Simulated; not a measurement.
System: PbCl2 (Pnma, No. 62). Method: PBEsol-D3(BJ) (PAW).

Run with plane-wave cutoff 520 eV, 8×6×4 k mesh (along the axes of the cell as run), Fermi–Dirac smearing 0.01 eV, scalar-relativistic PAW data made under PBE.

Computed at the level's own relaxed cell.

Problem. Give the computed equilibrium volume per atom, band gap, bulk modulus B0 and Γ–Γ gap.

Solution. 
* **equilibrium volume per atom**: 24.35 Å³/atom
* **band gap**: 3.65 eV
* **bulk modulus B0**: 36.1 GPa
* **Γ–Γ gap**: 4.04 eV

Measured, for comparison: band gap 4.86 eV (temperature not stated, not corrected to a static lattice; as tabulated in Jishi et al. (2016), arXiv:1606.03425).

Note: the volume lies 6 % below that of the published cell; the bulk modulus comes from volumes at which shape and atoms were relaxed.

Spin–orbit coupling is not included; with these elements it can move the gap by several tenths of an eV or more.

Computed values are for the static lattice.

Computing time: about 60 core-minutes (a rough figure).

The program is a code for electronic structure.
